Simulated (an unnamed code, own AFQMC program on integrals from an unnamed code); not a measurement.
# CHB (singlet): AFQMC on the coupled-cluster ladder at distance B1–C2 = 1.464 Å, 6-31G, part 2 of 3

unnamed code, Gaussian basis, and an in-house AFQMC program on its integrals; all values are calculated; 6-31G, frozen cores. The steps go on from the part before.

## Step 14: Phaseless AFQMC, CISD trial on RHF

It reads the integrals that the CCSD(T) run on this determinant wrote.

Command:

```console
$ afqmc ham --method phaseless --trial cisd --walkers 4000 --populations 20 --least-time 60 --time-step 0.005 --steps-per-block 50 --equilibration-blocks 28 --max-blocks 4000 --target-error 0.00017 --factor-cut 1e-05 --seed 9065 --release-times 0.24,0.51,0.99,1.62,2.4 --release-step 0.03 --release-every 3 --taylor-order 6
```

Standard output:

```text
orbitals 18  electrons 4 4  factors 112 of 285
reference energy -62.86728990 Eh
CCSD correlation -0.13792524 Eh in 16 cycles, weight of the determinant in the CISD state 0.8811
energy of the start -63.005219 Eh
 block  time / (1/Eh)  mean weight  energy / Eh
     1     0.250  0.9999  -63.003963
     2     0.500  1.0000  -63.004486
     3     0.750  0.9999  -63.005371
     4     1.000  1.0000  -63.006165
     5     1.250  0.9999  -63.006987
     6     1.500  1.0000  -63.007437
     7     1.750  0.9999  -63.007887
     8     2.000  1.0001  -63.008799
     9     2.250  1.0000  -63.008813
    10     2.500  1.0000  -63.008527
    11     2.750  1.0001  -63.009026
    12     3.000  0.9999  -63.008990
    13     3.250  1.0000  -63.008581
    14     3.500  1.0002  -63.008387
    15     3.750  1.0000  -63.008920
    16     4.000  1.0000  -63.010191
    17     4.250  1.0000  -63.010093
    18     4.500  0.9999  -63.009652
    19     4.750  1.0001  -63.009112
    20     5.000  1.0000  -63.009807
    21     5.250  1.0000  -63.010340
    22     5.500  1.0000  -63.009237
    23     5.750  0.9999  -63.009756
    24     6.000  0.9999  -63.009736
    25     6.250  1.0000  -63.010177
    26     6.500  0.9999  -63.010543
    27     6.750  1.0001  -63.010357
    28     7.000  1.0000  -63.009355
    29     7.250  1.0000  -63.009291
    30     7.500  1.0002  -63.010388
    31     7.750  1.0000  -63.010457
    32     8.000  0.9997  -63.009967
    33     8.250  0.9998  -63.010802
    34     8.500  0.9999  -63.010510
    35     8.750  1.0002  -63.009872
    36     9.000  0.9999  -63.009883
    37     9.250  1.0000  -63.008861
    38     9.500  0.9999  -63.009622
    39     9.750  0.9998  -63.009647
    40    10.000  1.0003  -63.010040
    41    10.250  1.0001  -63.010613
    42    10.500  1.0001  -63.010265
    43    10.750  1.0000  -63.010022
    44    11.000  0.9999  -63.011013
    45    11.250  1.0000  -63.010532
    46    11.500  1.0003  -63.010288
    47    11.750  0.9997  -63.010377
    48    12.000  0.9998  -63.010979
    49    12.250  0.9999  -63.010865
    50    12.500  0.9997  -63.010293
    51    12.750  0.9998  -63.010114
    52    13.000  1.0003  -63.010874
    53    13.250  1.0000  -63.011364
    54    13.500  0.9999  -63.011418
    55    13.750  0.9997  -63.011298
    56    14.000  1.0000  -63.010743
    57    14.250  0.9998  -63.010003
    58    14.500  0.9998  -63.012441
    59    14.750  1.0001  -63.010797
    60    15.000  0.9999  -63.010346
    61    15.250  0.9999  -63.010436
    62    15.500  0.9999  -63.010176
    63    15.750  0.9996  -63.010602
    64    16.000  1.0003  -63.009822
    65    16.250  0.9997  -63.010872
    66    16.500  0.9999  -63.011352
    67    16.750  1.0002  -63.011542
    68    17.000  1.0001  -63.011386
    69    17.250  1.0001  -63.010570
    70    17.500  1.0000  -63.009651
    71    17.750  1.0002  -63.009700
    72    18.000  0.9999  -63.010772
    73    18.250  1.0000  -63.010573
    74    18.500  1.0000  -63.010817
    75    18.750  0.9997  -63.010913
    76    19.000  1.0004  -63.010659
    77    19.250  1.0000  -63.010565
    78    19.500  1.0000  -63.010238
error from the spread of 20 populations
released: time / (1/Eh)  energy / Eh  error  mean overlap
  0.24  -63.010774  0.000145  1.0023
  0.51  -63.010676  0.000145  1.0048
  0.99  -63.011053  0.000182  1.0041
  1.62  -63.011229  0.000194  1.0052
  2.40  -63.011127  0.000237  1.0080
energy -63.010493 +/- 0.000126 Eh
```

Hardware: 1 × NVIDIA H100 80GB HBM3 with 2 threads of AMD EPYC 7R13 (Zen 3), shared host.

Energy -1714.6029 ± 0.0034 eV. Caveats: constraint bias not in the error.

## Step 15: Phaseless AFQMC, single-determinant trial on RHF

It reads the integrals that the CCSD(T) run on this determinant wrote.

Command:

```console
$ afqmc ham --method phaseless --trial hf --walkers 4000 --populations 20 --least-time 40 --time-step 0.005 --steps-per-block 20 --equilibration-blocks 112 --max-blocks 4000 --target-error 0.0008500000000000001 --factor-cut 1e-05 --seed 4111 --taylor-order 6
```

Standard output:

```text
orbitals 18  electrons 4 4  factors 112 of 285
reference energy -62.86728990 Eh
CCSD correlation -0.13792524 Eh in 16 cycles, weight of the determinant in the CISD state 0.8811
energy of the start -62.867290 Eh
 block  time / (1/Eh)  mean weight  energy / Eh
     1     0.100  1.0004  -62.887924
     2     0.200  1.0006  -62.905035
     3     0.300  1.0008  -62.919134
     4     0.400  1.0007  -62.931789
     5     0.500  1.0005  -62.940178
     6     0.600  1.0006  -62.948500
     7     0.700  1.0004  -62.956491
     8     0.800  1.0006  -62.960007
     9     0.900  1.0002  -62.964735
    10     1.000  1.0003  -62.969873
    11     1.100  1.0002  -62.975834
    16     1.600  1.0001  -62.988887
    21     2.100  1.0002  -62.996143
    26     2.600  1.0000  -63.003701
    31     3.100  0.9999  -63.009616
    36     3.600  1.0004  -63.006495
    41     4.100  0.9998  -63.002091
    46     4.600  1.0000  -63.008653
    51     5.100  1.0000  -63.007509
    56     5.600  1.0000  -63.010117
    61     6.100  0.9998  -63.010103
    66     6.600  1.0002  -63.008201
    71     7.100  0.9999  -63.006690
    76     7.600  0.9998  -63.003052
    81     8.100  1.0003  -63.012689
    86     8.600  1.0001  -63.011473
    91     9.100  0.9999  -63.013937
    96     9.600  1.0000  -63.005804
   101    10.100  1.0001  -63.007227
   106    10.600  1.0001  -63.008765
   111    11.100  0.9999  -63.004164
   116    11.600  1.0000  -63.008226
   121    12.100  0.9999  -63.005198
   126    12.600  0.9999  -63.005721
   131    13.100  1.0000  -63.007172
   136    13.600  0.9998  -63.008920
   141    14.100  1.0002  -63.022534
   146    14.600  1.0001  -63.016464
   151    15.100  1.0003  -63.013846
   156    15.600  1.0001  -63.012929
   161    16.100  0.9999  -63.014476
   166    16.600  0.9995  -63.013356
   171    17.100  0.9998  -63.014229
   176    17.600  1.0000  -63.009694
   181    18.100  0.9998  -63.020459
   186    18.600  1.0001  -63.015802
   191    19.100  1.0000  -63.015747
   196    19.600  0.9998  -63.013782
   201    20.100  1.0000  -63.008963
   206    20.600  0.9999  -63.013493
   211    21.100  0.9999  -63.014005
   216    21.600  0.9998  -63.012506
   221    22.100  0.9998  -63.012845
   226    22.600  0.9998  -63.009679
   231    23.100  1.0003  -63.012896
error from the spread of 20 populations
energy -63.013025 +/- 0.000752 Eh
```

Energy -1714.6718 ± 0.0205 eV. Caveats: constraint bias not in the error.

## Step 16: Free-projection AFQMC, CISD trial on RHF

It reads the integrals that the CCSD(T) run on this determinant wrote.

Command:

```console
$ afqmc ham --method free --trial cisd --walkers 4000 --time-step 0.03 --max-blocks 4000 --target-error 0.00034 --factor-cut 1e-05 --seed 2591 --times 0,0.3,0.6,1.2,1.8,2.4,3.6,4.8,6 --taylor-order 8
```

Standard output:

```text
orbitals 18  electrons 4 4  factors 112 of 285
reference energy -62.86728990 Eh
CCSD correlation -0.13792524 Eh in 16 cycles, weight of the determinant in the CISD state 0.8811
repeat  energy at the last time / Eh  error
    10  -63.010652  0.000153
    20  -63.010727  0.000149
    30  -63.010853  0.000134
time / (1/Eh)  energy / Eh  error  mean overlap
  0.00  -63.005179  0.000052  1.1351
  0.30  -63.007773  0.000052  1.1355
  0.60  -63.009035  0.000059  1.1364
  1.20  -63.010036  0.000047  1.1419
  1.80  -63.010474  0.000046  1.1438
  2.40  -63.010767  0.000057  1.1439
  3.60  -63.010748  0.000065  1.1528
  4.80  -63.010938  0.000104  1.1662
  6.00  -63.010807  0.000138  1.1695
energy -63.010807 +/- 0.000138 Eh
```

Hardware: 1 × NVIDIA H100 80GB HBM3 with 2 threads of AMD EPYC 7R13 (Zen 3), shared host.

Energy -1714.6114 ± 0.0037 eV. Caveats: remainder of the start not in the error.

## Step 17: Free-projection AFQMC, CID trial on RHF (settings varied)

It reads the integrals that the CCSD(T) run on this determinant wrote.

Command:

```console
$ afqmc ham --method free --trial cid --walkers 200 --time-step 0.5 --max-blocks 60 --target-error 0.00068 --factor-cut 1e-05 --seed 6837 --times 0,1,2,3 --taylor-order 8
```

Standard output:

```text
orbitals 18  electrons 4 4  factors 112 of 285
reference energy -62.86728990 Eh
CCSD correlation -0.13792524 Eh in 16 cycles, weight of the determinant in the CISD state 0.8811
repeat  energy at the last time / Eh  error
    10  -63.011065  0.000208
    20  -63.010740  0.000198
    30  -63.010283  0.000197
time / (1/Eh)  energy / Eh  error  mean overlap
  0.00  -63.005314  0.000138  1.1322
  1.00  -63.009548  0.000145  1.1494
  2.00  -63.009889  0.000144  1.1617
  3.00  -63.010252  0.000193  1.1762
energy -63.010252 +/- 0.000193 Eh
```

Hardware: 1 × NVIDIA H100 80GB HBM3 with 2 threads of AMD EPYC 7R13 (Zen 3), shared host.

Energy -1714.5963 ± 0.0053 eV. Caveats: remainder of the start not in the error.

## Step 18: UHF

Input file in.yaml:

```yaml
crystal:
  periodic: [false, false, false]
  atoms:
    - {symbol: B, position_ang: [0.000000, 0.000000, 0.095674]}
    - {symbol: C, position_ang: [0.000000, 0.000000, -1.368483]}
    - {symbol: H, position_ang: [0.000000, 0.000000, 1.272810]}
basis:
  gaussian: {orbitals: 6-31G}
magnetization: {spin_polarized: true, initial_magnetization: 0}
hamiltonian: {xc: hf}
output: {orbitals: {seedname: orbitals}}
```

Command:

```console
$ dft run in.yaml --threads 1 --pin off --events-out ev --progress --plain --max-ram 16896MiB --backend cuda --devices 0, --max-vram 18GiB
```

Standard output (excerpt; [...] marks lines left out):

```text
Functional definition: HF
  name "HF"
  cite "Fock, Z. Phys. 61, 126 (1930) doi:10.1007/BF01340294"
  parent pbe
[...]
285 factors; integrals over basis functions are off by at most 2.2e-4 eV
[...]
mean field -1711.63160348 eV, -62.9013012423 hartree, gradient 8.3e-6 eV, S^2 1.000000; 9 other end points of the search recorded, 0 dependent functions left out
reference -1711.63160348 eV, -62.9013012423 hartree; 6, 6 occupied and 14, 14 virtual orbitals, 285 factors
Total energy: -1711.63160348 eV, -62.9013012423 hartree
```

Run time: 3.6 s. Hardware: 1 × NVIDIA H100 80GB HBM3 with 1 thread of AMD EPYC 7R13 (Zen 3), shared host; peak host memory 1.5 GiB.

From the report: ⟨S²⟩ of the determinant 1.000 (pure singlet: 0.00). The determinant is far from a pure spin state, so its energy mixes those of several spin states (harmless only where they are near-degenerate, as at dissociation).

## Step 19: CCSD(T) on UHF

in.yaml: that of step 18 with these lines changed.

```diff
@@ -9,3 +9,2 @@
 magnetization: {spin_polarized: true, initial_magnetization: 0}
-hamiltonian: {xc: hf}
-output: {orbitals: {seedname: orbitals}}
+correlation: {method: ccsd_t, electrons: outside_noble_gas, hamiltonian_folder: ham}
```

Launched as before.

Standard output (excerpt; [...] marks lines left out):

```text
Functional definition: HF
  name "HF"
  cite "Fock, Z. Phys. 61, 126 (1930) doi:10.1007/BF01340294"
  parent pbe
[...]
285 factors; integrals over basis functions are off by at most 2.2e-4 eV
[...]
mean field -1711.63160348 eV, -62.9013012423 hartree, gradient 9.8e-7 eV, S^2 1.000000; 26 other end points of the search recorded, 0 dependent functions left out
determinant -1711.63160348 eV, -62.9013012423 hartree, with singles and doubles -1715.00465194 eV, -63.0252584868 hartree
[...]
reference -1711.63160348 eV, -62.9013012423 hartree; 4, 4 occupied and 14, 14 virtual orbitals, 285 factors
second order -2.63265776 eV of doubles, -0.00000000 eV of singles
cycle   1  -3.40643827 eV  change   -2.3e-6 eV  update   3.3e-6
perturbative correction -0.17648731 eV, -0.0064857891 hartree
WARN: the results are in doubt because among natural orbitals full CI differs from the method by +0.582 eV
Total energy: -1715.21452906 eV, -63.0329713289 hartree
In doubt: among natural orbitals full CI differs from the method by +0.582 eV
```

Wall time 12 s (1 × NVIDIA H100 80GB HBM3 with 1 thread of AMD EPYC 7R13 (Zen 3), shared host); peak host memory 1.5 GiB.

From the report: ⟨S²⟩ of the determinant 1.000 (pure singlet: 0.00); correlation -3.5829 eV; T1 0.014; largest double amplitude 0.27. The determinant is far from a pure spin state, so its energy mixes those of several spin states (harmless only where they are near-degenerate, as at dissociation). Mind the lines of doubt at the end of the log.

This run also writes the integrals to the folder ham.

## Step 20: Full CI

Input file in.yaml:

```yaml
hamiltonian:
  integrals:
    folder: ../ham
correlation: {method: fci}
```

The command is unchanged.

Standard output:

```text
Functional definition: HF
  name "HF"
  cite "Fock, Z. Phys. 61, 126 (1930) doi:10.1007/BF01340294"
  parent pbe
  exchange = exact_x
  correlation = 0
reference -1710.70111734 eV, -62.8671065075 hartree; 4, 4 occupied and 14, 14 virtual orbitals, 285 factors
state -1714.67624097 eV, -63.0131896063 hartree
Total energy: -1714.67624097 eV, -63.0131896063 hartree
```

Wall time 5.5 s (1 × NVIDIA H100 80GB HBM3 with 1 thread of AMD EPYC 7R13 (Zen 3), shared host); peak host memory 1.5 GiB.

From the report: 2,340,352 determinants.

## Step 21: CCSDT(Q) on UHF

Input file in.yaml:

```yaml
crystal:
  periodic: [false, false, false]
  atoms:
    - {symbol: B, position_ang: [0.000000, 0.000000, 0.095674]}
    - {symbol: C, position_ang: [0.000000, 0.000000, -1.368483]}
    - {symbol: H, position_ang: [0.000000, 0.000000, 1.272810]}
basis:
  gaussian: {orbitals: 6-31G}
magnetization: {spin_polarized: true, initial_magnetization: 0}
correlation: {method: ccsdt_q, electrons: outside_noble_gas}
```

The command is unchanged.

Standard output (excerpt; [...] marks lines left out):

```text
Functional definition: HF
  name "HF"
  cite "Fock, Z. Phys. 61, 126 (1930) doi:10.1007/BF01340294"
  parent pbe
[...]
443 factors; integrals over basis functions are off by at most 8.5e-8 eV
[...]
mean field -1711.63164148 eV, -62.9013026389 hartree, gradient 1.6e-6 eV, S^2 1.000000; 26 other end points of the search recorded, 0 dependent functions left out
determinant -1711.63164148 eV, -62.9013026389 hartree, with singles and doubles -1715.00469527 eV, -63.0252600794 hartree
[...]
second order -2.63267665 eV of doubles, -0.00000000 eV of singles
cycle   1  -3.07526512 eV  change   -4.4e-1 eV  update   7.0e-2
[...]
cycle  25  -3.80559885 eV  change    2.5e-7 eV  update   6.9e-8
perturbative correction -0.04702478 eV, -0.0017281288 hartree
WARN: the results are in doubt because among natural orbitals full CI differs from the method by +0.754 eV
Total energy: -1715.48426512 eV, -63.0428839461 hartree
In doubt: among natural orbitals full CI differs from the method by +0.754 eV
```

Run time: 11 s. Hardware: 1 × NVIDIA H100 80GB HBM3 with 1 thread of AMD EPYC 7R13 (Zen 3), shared host; peak host memory 1.5 GiB.

From the report: ⟨S²⟩ of the determinant 1.000 (pure singlet: 0.00); correlation -3.8526 eV; T1 0.013; largest double amplitude 0.89. The determinant is far from a pure spin state, so its energy mixes those of several spin states (harmless only where they are near-degenerate, as at dissociation). The program marks this result as in doubt; its last lines say why.

## Step 22: CCSDTQ on UHF

in.yaml: that of step 21 with these lines changed.

```diff
@@ -9,2 +9,2 @@
 magnetization: {spin_polarized: true, initial_magnetization: 0}
-correlation: {method: ccsdt_q, electrons: outside_noble_gas}
+correlation: {method: ccsdtq, electrons: outside_noble_gas}
```

Same command.

Standard output (excerpt; [...] marks lines left out):

```text
Functional definition: HF
  name "HF"
  cite "Fock, Z. Phys. 61, 126 (1930) doi:10.1007/BF01340294"
  parent pbe
[...]
443 factors; integrals over basis functions are off by at most 8.5e-8 eV
[...]
mean field -1711.63164148 eV, -62.9013026389 hartree, gradient 1.6e-6 eV, S^2 1.000000; 26 other end points of the search recorded, 0 dependent functions left out
determinant -1711.63164148 eV, -62.9013026389 hartree, with singles and doubles -1715.00469527 eV, -63.0252600794 hartree
[...]
reference -1711.63164148 eV, -62.9013026389 hartree; 4, 4 occupied and 14, 14 virtual orbitals, 443 factors
second order -2.63267665 eV of doubles, -0.00000000 eV of singles
cycle   1  -3.07526680 eV  change   -4.4e-1 eV  update   7.0e-2
[...]
cycle  23  -3.84126492 eV  change    7.3e-8 eV  update   5.3e-7
WARN: the results are in doubt because among natural orbitals full CI differs from the method by +0.751 eV
Total energy: -1715.47290641 eV, -63.0424665212 hartree
In doubt: among natural orbitals full CI differs from the method by +0.751 eV
```

Run time: 20 s. Hardware: 1 × NVIDIA H100 80GB HBM3 with 1 thread of AMD EPYC 7R13 (Zen 3), shared host; peak host memory 1.5 GiB.

From the report: ⟨S²⟩ of the determinant 1.000 (pure singlet: 0.00); correlation -3.8413 eV; T1 0.013; largest double amplitude 0.95. The determinant is far from a pure spin state, so its energy mixes those of several spin states (harmless only where they are near-degenerate, as at dissociation). Mind the lines of doubt at the end of the log.

## Step 23: Phaseless AFQMC, CISD trial on UHF

It reads the integrals that the CCSD(T) run on this determinant wrote.

Command:

```console
$ afqmc ham --method phaseless --trial cisd --walkers 4000 --populations 20 --least-time 60 --time-step 0.005 --steps-per-block 50 --equilibration-blocks 28 --max-blocks 4000 --target-error 0.00017 --factor-cut 1e-05 --start spin_pure --seed 9065 --release-times 0.24,0.51,0.99,1.62,2.4 --release-step 0.03 --release-every 3 --taylor-order 6
```

Standard output:

```text
orbitals 18  electrons 4 4  factors 112 of 285
reference energy -62.90130124 Eh
CCSD correlation -0.12518425 Eh in 12 cycles, weight of the determinant in the CISD state 0.8530
energy of the start -63.047193 Eh
 block  time / (1/Eh)  mean weight  energy / Eh
     1     0.250  0.9993  -63.030724
     2     0.500  0.9998  -63.022693
     3     0.750  0.9997  -63.018327
     4     1.000  0.9999  -63.015214
     5     1.250  0.9998  -63.014426
     6     1.500  0.9999  -63.013880
     7     1.750  0.9999  -63.013357
     8     2.000  1.0000  -63.012978
     9     2.250  0.9999  -63.012864
    10     2.500  1.0000  -63.012595
    11     2.750  1.0000  -63.012550
    12     3.000  0.9999  -63.013156
    13     3.250  0.9999  -63.012570
    14     3.500  1.0002  -63.012436
    15     3.750  0.9998  -63.012209
    16     4.000  1.0000  -63.012126
    17     4.250  0.9998  -63.011800
    18     4.500  0.9999  -63.011927
    19     4.750  0.9999  -63.011598
    20     5.000  1.0000  -63.013027
    21     5.250  1.0000  -63.012720
    22     5.500  1.0001  -63.012678
    23     5.750  1.0000  -63.013379
    24     6.000  1.0000  -63.012739
    25     6.250  0.9998  -63.012399
    26     6.500  0.9997  -63.012236
    27     6.750  1.0001  -63.012487
    28     7.000  1.0001  -63.012577
    29     7.250  0.9999  -63.013518
    30     7.500  1.0001  -63.013368
    31     7.750  0.9997  -63.012984
    32     8.000  0.9999  -63.012816
    33     8.250  0.9995  -63.013122
    34     8.500  1.0000  -63.013608
    35     8.750  1.0000  -63.013163
    36     9.000  0.9997  -63.012833
    37     9.250  0.9998  -63.013414
    38     9.500  1.0000  -63.012769
    39     9.750  1.0002  -63.013374
    40    10.000  1.0002  -63.012762
    41    10.250  1.0002  -63.012987
    42    10.500  1.0000  -63.012873
    43    10.750  1.0000  -63.012843
    44    11.000  0.9999  -63.013652
    45    11.250  0.9996  -63.012729
    46    11.500  1.0003  -63.012789
    47    11.750  0.9999  -63.012774
    48    12.000  1.0000  -63.012408
    49    12.250  1.0001  -63.012193
    50    12.500  0.9997  -63.012297
    51    12.750  0.9997  -63.012893
    52    13.000  1.0003  -63.013131
    53    13.250  1.0000  -63.012991
    54    13.500  0.9997  -63.012814
    55    13.750  0.9997  -63.012485
    56    14.000  1.0001  -63.012370
    57    14.250  0.9994  -63.011785
    58    14.500  0.9997  -63.013455
    59    14.750  1.0003  -63.012874
    60    15.000  0.9998  -63.013481
    61    15.250  1.0002  -63.012732
    62    15.500  1.0000  -63.013585
    63    15.750  0.9995  -63.013156
    64    16.000  1.0000  -63.012561
    65    16.250  1.0000  -63.012453
    66    16.500  0.9997  -63.013289
    67    16.750  0.9998  -63.012935
    68    17.000  1.0000  -63.013203
    69    17.250  1.0002  -63.012752
    70    17.500  0.9999  -63.012523
    71    17.750  1.0000  -63.012577
    72    18.000  1.0001  -63.012809
    73    18.250  1.0004  -63.013235
    74    18.500  0.9998  -63.012325
    75    18.750  1.0000  -63.012546
    76    19.000  1.0003  -63.012096
    77    19.250  0.9998  -63.011685
    78    19.500  1.0003  -63.012791
error from the spread of 20 populations
released: time / (1/Eh)  energy / Eh  error  mean overlap
  0.24  -63.012732  0.000118  1.0034
  0.51  -63.012757  0.000177  1.0047
  0.99  -63.012877  0.000167  1.0054
  1.62  -63.012917  0.000210  1.0020
  2.40  -63.013237  0.000172  1.0059
energy -63.012856 +/- 0.000149 Eh
```

Hardware: 1 × NVIDIA H100 80GB HBM3 with 2 threads of AMD EPYC 7R13 (Zen 3), shared host.

Energy -1714.6672 ± 0.0041 eV. Caveats: constraint bias not in the error; large difference.

[end of part 2 of 3]
